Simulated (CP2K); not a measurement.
**OF2 (SMILES FOF): PBE0/TZV2P-MOLOPT-PBE0-GTH (core potential)**

Aim: the vertical ionisation energy of OF2 at PBE0/TZV2P-MOLOPT-PBE0-GTH (core potential), from 2 runs. 

The results are computed with CP2K 2026.2.

1 further run of the same task is left out (set aside as unsound or not needed).

**The experiment to reproduce.**

From NIST CCCBDB, for the gas: dipole moment 0.3 D.

The results are compared with them further down.

**1. The structure to begin with**

The species is OF2 (3 atoms), meant as a singlet with charge 0. As SMILES, `FOF`. Geometry: relaxed at PBE0-D4/def2-TZVP.

Bond lengths: F1–O2 1.381 Å, O2–F3 1.381 Å. Angles: F1–O2–F3 103.9°.

**2. A single-point energy at PBE0/TZV2P-MOLOPT-PBE0-GTH (core potential)**

Input file mol.inp:

```
&GLOBAL
    PROJECT_NAME mol
    RUN_TYPE ENERGY
    PRINT_LEVEL MEDIUM
&END GLOBAL

&FORCE_EVAL
    METHOD Quickstep
    &DFT
        BASIS_SET_FILE_NAME BASIS_MOLOPT_UZH
        BASIS_SET_FILE_NAME BASIS_ADMM_UZH
        POTENTIAL_FILE_NAME POTENTIAL_UZH
        &QS
            METHOD GPW
            EPS_DEFAULT 1.0E-10
        &END QS
        &MGRID
            CUTOFF 400
            REL_CUTOFF 50
            NGRIDS 4
        &END MGRID
        &POISSON
            PERIODIC NONE
            POISSON_SOLVER MULTIPOLE
        &END POISSON
        &SCF
            SCF_GUESS ATOMIC
            EPS_SCF 1.0E-06
            MAX_SCF 150
            ADDED_MOS 10
            &DIAGONALIZATION
                ALGORITHM STANDARD
            &END DIAGONALIZATION
            &MIXING
                METHOD DIRECT_P_MIXING
                ALPHA 0.4
            &END MIXING
        &END SCF
        &XC
            &XC_FUNCTIONAL
                &PBE
                    SCALE_X 0.75
                    SCALE_C 1.0
                &END PBE
            &END XC_FUNCTIONAL
            &HF
                FRACTION 0.25
                &SCREENING
                    EPS_SCHWARZ 1.0E-09
                &END SCREENING
                &MEMORY
                    MAX_MEMORY 1050
                &END MEMORY
            &END HF
        &END XC
        &AUXILIARY_DENSITY_MATRIX_METHOD
            ADMM_TYPE ADMMS
            EXCH_CORRECTION_FUNC PBEX
        &END AUXILIARY_DENSITY_MATRIX_METHOD
        &PRINT
            &MOMENTS
                PERIODIC F
                REFERENCE COM
                MAX_MOMENT 1
            &END MOMENTS
            &MO ON
                ENERGIES T
                OCCUPATION_NUMBERS T
                NDIGITS 6
                &EACH
                    QS_SCF 0
                &END EACH
                ADD_LAST NUMERIC
            &END MO
            &HIRSHFELD OFF
            &END HIRSHFELD
        &END PRINT
    &END DFT
    &SUBSYS
        &CELL
            ABC 8.9 7.9 8
            PERIODIC NONE
        &END CELL
        &COORD
            F      5.403550     3.498065     4.519290
            O      4.450780     4.401935     4.093060
            F      3.496450     3.614065     3.480710
        &END COORD
        &KIND F
            BASIS_SET ORB TZV2P-MOLOPT-PBE0-GTH-q7
            BASIS_SET AUX_FIT admm-tzp-q7
            POTENTIAL GTH-PBE0-q7
        &END KIND
        &KIND O
            BASIS_SET ORB TZV2P-MOLOPT-PBE0-GTH-q6
            BASIS_SET AUX_FIT admm-tzp-q6
            POTENTIAL GTH-PBE0-q6
        &END KIND
    &END SUBSYS
&END FORCE_EVAL
```

Started as:

```bash
$ OMP_NUM_THREADS=1 cp2k.psmp -i mol.inp > mol.out 2>&1
```

Output:

```text
CP2K| version string:                                       CP2K version 2026.2
[...]
 GLOBAL| Method name                                                        CP2K
[...]
 GLOBAL| Run type                                                         ENERGY
[...]
 DFT| Spin restricted Kohn-Sham (RKS) calculation                            RKS
 DFT| Multiplicity                                                             1
[...]
 DFT| Charge                                                                   0
[...]
 FUNCTIONAL| PBE:
 QS| Method:                                                                 GPW
[...]
 QS| Density cutoff [a.u.]:                                                200.0
[...]
 QS| Relative density cutoff [a.u.]:                                        25.0
[...]
                             - Atoms:                                          3
[...]
                             - Spherical basis functions:                     87
[...]
 Number of electrons:                                                         20
[...]
     1 P_Mix/Diag. 0.40E+00    1.6     1.19639336       -62.6717090350 -6.27E+01
[...]
    17 DIIS/Diag.  0.22E-05    1.2     0.00000084       -64.1511401713 -9.93E-12
  *** SCF run converged in    17 steps ***
[...]
  Overlap energy of the core charge distribution:               0.00000000000003
  Self energy of the core charge distribution:               -172.35293226244826
  Core Hamiltonian energy:                                     47.51913313689770
  Hartree energy:                                              73.19183941156713
  Exchange-correlation energy:                                 -9.60037759944514
  Hartree-Fock Exchange energy:                                -2.90880285788165
  Total energy:                                               -64.15114017131020
[...]
                     Mulliken Population Analysis
 #  Atom  Element  Kind  Atomic population                           Net charge
       1     F        1          7.140637                             -0.140637
       2     O        2          5.718939                              0.281061
       3     F        1          7.140423                             -0.140423
 # Total charge                             20.000000                 -0.000000
[...]
  Dipole moment [Debye]
    X=  0.1190329E-03 Y=  0.2820998E+00 Z=  0.3101568E-01  Total=      0.2837997
 ENERGY| Total FORCE_EVAL ( QS ) energy [hartree]            -64.151140171310203
[...]
```

Run time: 21 s. Hardware: 1 thread of Arm Neoverse V1, shared host; peak memory 0.58 GiB.

**3. The doublet cation**

Input file gas.inp:

```
&FORCE_EVAL
    METHOD QS
    &DFT
        BASIS_SET_FILE_NAME BASIS_MOLOPT_UZH
        BASIS_SET_FILE_NAME BASIS_ADMM_UZH
        POTENTIAL_FILE_NAME POTENTIAL_UZH
        CHARGE 1
        MULTIPLICITY 2
        UKS T
        &QS
            METHOD GPW
            EPS_DEFAULT 1.0E-10
        &END
        &MGRID
            CUTOFF 400
            REL_CUTOFF 50
            NGRIDS 4
        &END
        &POISSON
            PERIODIC NONE
            POISSON_SOLVER MULTIPOLE
        &END
        &SCF
            SCF_GUESS ATOMIC
            EPS_SCF 1.0E-06
            MAX_SCF 30
            &OT
                MINIMIZER DIIS
                PRECONDITIONER FULL_SINGLE_INVERSE
            &END
            &OUTER_SCF
                EPS_SCF 1.0E-06
                MAX_SCF 10
            &END
        &END
        &XC
            &XC_FUNCTIONAL
                &PBE
                    SCALE_X 0.75
                    SCALE_C 1.0
                &END
            &END
            &HF
                FRACTION 0.25
                &SCREENING
                    EPS_SCHWARZ 1.0E-09
                &END
                &MEMORY
                    MAX_MEMORY 1050
                &END
            &END
        &END
        &AUXILIARY_DENSITY_MATRIX_METHOD
            ADMM_TYPE ADMMS
            EXCH_CORRECTION_FUNC PBEX
        &END
        &PRINT
            &MOMENTS
                PERIODIC F
                REFERENCE COM
                MAX_MOMENT 1
            &END
            &MO_CUBES
                NLUMO 3
                NHOMO -1
                WRITE_CUBE F
            &END
            &HIRSHFELD OFF
            &END
        &END
    &END
    &SUBSYS
        &CELL
            ABC 8.9 7.9 8
            PERIODIC NONE
        &END
        &COORD
            F      0.953290    -0.339960     0.488270
            O      0.000520     0.563910     0.062040
            F     -0.953810    -0.223960    -0.550310
        &END
        &TOPOLOGY
            &CENTER_COORDINATES
            &END
        &END
        &KIND F
            BASIS_SET ORB TZV2P-MOLOPT-PBE0-GTH-q7
            BASIS_SET AUX_FIT admm-tzp-q7
            POTENTIAL GTH-PBE0-q7
        &END
        &KIND O
            BASIS_SET ORB TZV2P-MOLOPT-PBE0-GTH-q6
            BASIS_SET AUX_FIT admm-tzp-q6
            POTENTIAL GTH-PBE0-q6
        &END
    &END
&END

&GLOBAL
    PROJECT_NAME gas
    RUN_TYPE ENERGY
    PRINT_LEVEL MEDIUM
&END
```

Started as:

```bash
$ OMP_NUM_THREADS=1 cp2k.psmp -i gas.inp > gas.out 2>&1
```

Output:

```text
CP2K| version string:                                       CP2K version 2026.2
[...]
 GLOBAL| Method name                                                        CP2K
[...]
 GLOBAL| Run type                                                         ENERGY
[...]
 DFT| Spin unrestricted (spin-polarized) Kohn-Sham calculation               UKS
 DFT| Multiplicity                                                             2
[...]
 DFT| Charge                                                                   1
[...]
 FUNCTIONAL| PBE:
 QS| Method:                                                                 GPW
[...]
 QS| Density cutoff [a.u.]:                                                200.0
[...]
 QS| Relative density cutoff [a.u.]:                                        25.0
[...]
                             - Atoms:                                          3
[...]
                             - Spherical basis functions:                     87
[...]
 Number of electrons:                                                         10
[...]
     1 OT DIIS     0.80E-01    3.4     0.08759191       -62.1676459659 -6.22E+01
[...]
    15 OT DIIS     0.80E-01    2.9     0.00000067       -63.6724359278 -1.26E-09
  *** SCF run converged in    15 steps ***
[...]
  Overlap energy of the core charge distribution:               0.00000000000003
  Self energy of the core charge distribution:               -172.35293226244826
  Core Hamiltonian energy:                                     46.50173930243076
  Hartree energy:                                              74.17517354309234
  Exchange-correlation energy:                                 -9.21892133813750
  Hartree-Fock Exchange energy:                                -2.77749517277716
  Total energy:                                               -63.67243592783979
[...]
                     Mulliken Population Analysis
 #  Atom  Element  Kind  Atomic population (alpha,beta) Net charge  Spin moment
       1     F        1         3.493111     3.351237     0.155652     0.141874
       2     O        2         3.013899     2.297631     0.688470     0.716268
       3     F        1         3.492990     3.351132     0.155878     0.141858
 # Total charge and spin       10.000000     9.000000     1.000000     1.000000
[...]
  Dipole moment [Debye]
    X=  0.4838766E-03 Y=  0.7675506E+00 Z=  0.8428911E-01  Total=      0.7721650
[...]
 HOMO - LUMO gap [eV] :    6.023153
 ENERGY| Total FORCE_EVAL ( QS ) energy [hartree]            -63.672435927839786
[...]
```

Run time: 2.2 min. Hardware: 1 thread of Arm Neoverse V1, shared host; peak memory 0.75 GiB.

**4. Outcome**

At PBE0/TZV2P-MOLOPT-PBE0-GTH (core potential):

| quantity | value |
| --- | --- |
| singlet OF2: total energy | -64.15114 Eh |
| singlet OF2: dipole moment | 0.28 D |
| singlet OF2: HOMO energy | -9.60 eV |
| singlet OF2: LUMO energy | -2.16 eV |
| singlet OF2: HOMO–LUMO gap | 7.44 eV |
| doublet cation: total energy | -63.67244 Eh |
| doublet cation: HOMO energy (highest over α and β) | -21.83 eV |
| doublet cation: LUMO energy (lowest over α and β) | -16.40 eV |
| doublet cation: ⟨S²⟩ | 0.755 |
| vertical ionisation energy (to the doublet cation) | 13.026 eV |

Removing an electron at fixed nuclei costs 13.03 eV (1257 kJ/mol). The negative HOMO energy of the first species, 9.60 eV, lies 3.43 eV below that difference. At PBE0/TZV2P-MOLOPT-PBE0-GTH: The measured dipole moment is 0.30 D (NIST CCCBDB); the computed value is 0.02 D (5 %) too low.
